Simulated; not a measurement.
**CHN2 (quartet): trial inputs and their diagnosis at a displaced geometry (v2)**

2 inputs are run for CHN2 (quartet) as typed; the log has to tell whether the result can be used and what must change.

Program: an electronic-structure code, Gaussian basis. Level of theory: the settings change from run to run. These are calculated values, not measurements.

28 further runs of the same task are left out: 6 for a known fault of the program, 9 that didn't finish, 13 set aside as unsound or not needed.

## (1) The system

The geometry is a PBE0/def2-TZVP stationary point (not a proven minimum) with its atoms shifted at random (size 0.100 Å).

4 atoms, charge 0, spin multiplicity 4.

Atoms are counted from 1 here; the program's logs count them from 0.

Bond lengths: C1–N2 1.324 Å, N2–N3 1.344 Å, N2–H4 0.958 Å. Angles: C1–N2–N3 126.5°, C1–N2–H4 117.4°, N3–N2–H4 112.2°.

## (2) Try 1

Contents of in.yaml:

```yaml
crystal:
  periodic: [false, false, false]
  atoms:
    - {symbol: C, position_ang: [0.086534, -0.244772, 1.242618]}
    - {symbol: N, position_ang: [-0.078340, 0.349676, 0.070661]}
    - {symbol: N, position_ang: [-0.001720, -0.232861, -1.138306]}
    - {symbol: H, position_ang: [0.081389, 1.293409, 0.029232]}
basis:
  gaussian: {orbitals: def2-SVP}
magnetization: {spin_polarized: false, initial_magnetization: 3}
correlation: {active_space: {ras: {orbitals: [6, 3, 35], electrons: 35, max_holes: 2, max_particles: 2}, fixed_orbitals: true}}
output: {forces: true}
```

The run is started by

```sh
$ dft run in.yaml --threads 1 --pin off --events-out ev --progress --plain --max-ram 2393MiB
```

What it wrote:

```text
Functional definition: HF
  name "HF"
  cite "Fock, Z. Phys. 61, 126 (1930) doi:10.1007/BF01340294"
  parent pbe
  exchange = exact_x
  correlation = 0
483 factors; integrals over basis functions are off by at most 1.3e-3 eV
mean field evaluation 1: about -3998.4785 eV, gradient 1.6e1 eV
mean field evaluation 2: about -3998.5876 eV, gradient 1.6e1 eV
mean field evaluation 4: about -4000.8234 eV, gradient 3.2e0 eV
mean field evaluation 8: about -4000.9238 eV, gradient 1.8e-1 eV
mean field evaluation 16: about -3996.1843 eV, gradient 5.8e0 eV
mean field -4000.92404403 eV, -147.0312466943 hartree, gradient 2.1e-6 eV, S^2 3.750000; 1 other end points of the search recorded, 0 dependent functions left out
reference -4000.92404403 eV, -147.0312466943 hartree; 12, 9 occupied and 35, 38 virtual orbitals, 483 factors
Error: 35 electrons in 44 orbitals form no window around the highest filled level of the reference
```

Run time: 1.7 s. Hardware: 1 thread of AMD EPYC, shared host.

What is wrong: The run stopped with an error. The electron count of the restricted space is wrong. To mend it, count the correlated electrons again.

## (3) Try 2

Contents of in.yaml:

```yaml
crystal:
  periodic: [false, false, false]
  atoms:
    - {symbol: C, position_ang: [0.086534, -0.244772, 1.242618]}
    - {symbol: N, position_ang: [-0.078340, 0.349676, 0.070661]}
    - {symbol: N, position_ang: [-0.001720, -0.232861, -1.138306]}
    - {symbol: H, position_ang: [0.081389, 1.293409, 0.029232]}
basis:
  gaussian: {orbitals: cc-pVDZ}
magnetization: {spin_polarized: false, initial_magnetization: 3}
hamiltonian: {xc: r2scan}
correlation: {method: fic_mrcisd_q, electrons: valence, active_space: {window: {electrons: 5, orbitals: 5}}}
accuracy: high
```

Launched as before.

What it wrote:

```text
Error: invalid value for `correlation.active_space`: it starts from restricted Hartree–Fock orbitals; set hamiltonian.xc: hf without magnetization.spin_polarized
```

Run time: 0.07 s. Hardware: 1 thread of AMD EPYC, shared host.

**Diagnosis.** The run was refused. An active space is asked on a functional's orbitals. Fix: start from Hartree-Fock.

## (4) Summary

```csv
try,level,ended,cause,time
1,CISD/def2-SVP,stopped by an error,the electron count of the restricted space is wrong,1.7 s
2,"MRCISD+Q(5,5)/cc-pVDZ",refused,an active space is asked on a functional's orbitals,0.07 s
```

1 stopped by an error, 1 refused.
